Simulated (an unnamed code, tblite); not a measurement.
# How well does each level of theory give the band gap of tetradymite Bi2Se3?

Reference value: 0.3 eV (measured, temperature not stated, no zero-point or thermal correction; as tabulated in Park and Ryu (2016), arXiv:1610.06451).

```json
[
 {"level (code)": "GFN1-xTB (tblite)", "value (eV)": "0.15", "cell (Å³/atom)": "25.63", "difference (eV)": "-0.15"},
 {"level (code)": "GFN2-xTB (tblite)", "value (eV)": "2.28", "cell (Å³/atom)": "29.52", "difference (eV)": "+1.98"},
 {"level (code)": "LDA+SOC (unnamed code)", "value (eV)": "0.24 (indirect)", "cell (Å³/atom)": "28.38", "difference (eV)": "-0.06"},
 {"level (code)": "PBE+SOC (unnamed code)", "value (eV)": "0.24 (indirect)", "cell (Å³/atom)": "28.38", "difference (eV)": "-0.06"},
 {"level (code)": "PBEsol+SOC (unnamed code)", "value (eV)": "0.24 (indirect)", "cell (Å³/atom)": "28.38", "difference (eV)": "-0.06"},
 {"level (code)": "r²SCAN+SOC (unnamed code)", "value (eV)": "0.21 (direct)", "cell (Å³/atom)": "28.38", "difference (eV)": "-0.09"},
 {"level (code)": "HSE06+SOC (unnamed code)", "value (eV)": "0.15 (direct)", "cell (Å³/atom)": "28.38", "difference (eV)": "-0.15"},
 {"level (code)": "PBE0+SOC (unnamed code)", "value (eV)": "0.31 (direct)", "cell (Å³/atom)": "28.38", "difference (eV)": "+0.01"}
]
```

Leaving aside GFN1-xTB (doubt noted below), GFN2-xTB (doubt noted below): Any of these levels can be the nearest once the reference is moved by up to 0.15 eV (a margin picked here for doubts on the reference and the settings, and for temperature and zero-point motion) and values within 0.03 eV count as equal.

Density-functional gaps are differences of (generalised) Kohn–Sham levels of a static lattice. Bi2Se3 is a topological insulator: spin–orbit coupling inverts its bands at Γ. The usual rule that semilocal gaps are too small therefore need not hold, and exact exchange can first narrow the inverted gap and then reopen it with the bands in normal order. The sizes above don't show which order a level gives, so a gap near the measured one can come from the wrong order. Measured gaps hold zero-point and thermal shifts unless a correction is named. Levels without +SOC have no spin–orbit coupling; where heavier elements are present it shifts gaps, mostly down, and can invert bands.  GFN1-xTB, GFN2-xTB: the gap is read on the k mesh or supercell of the run alone and can be too large. GFN1-xTB, GFN2-xTB: the method was fitted mainly to molecules. Values are at the measured cell; GFN1-xTB at the level's own relaxed cell; GFN2-xTB at the level's own equilibrium cell. Cutoffs and k meshes differ between the levels. The unnamed code's density-functional and Hartree–Fock values are scalar-relativistic unless marked +SOC, with PAW data made under PBE.

Differences are worked out from the printed values.

The unnamed code is a first-principles code.
